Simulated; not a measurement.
Task: RbCl (rock salt, space group No. 225) is relaxed with DFT-PBE with PAW potentials. What lattice parameters of the conventional cell result?

Result: a = 6.699 Å.

Task: Is it a metal or does it have a gap at this level?

Result: A gap of 4.83 eV, direct.

Measured, for comparison: gap (eV) 8.50 [temperature not stated; as given in arXiv:cond-mat/9809176] against 4.83; a (Å) 6.532 [0 K or low temperature; as given in Klaus Doll, Hermann Stoll, Physical review. B, Condensed matter (1998), arXiv:cond-mat/9801031] against 6.699. The calculation is for a static lattice.

Space group Fm-3m (rock salt). The PBE relaxation kept the symmetry of its start; phonons on a q-mesh show no instability. Scalar-relativistic: spin–orbit coupling is off unless named, which matters more the heavier the elements.

Potentials: the later of the program's two PAW sets.
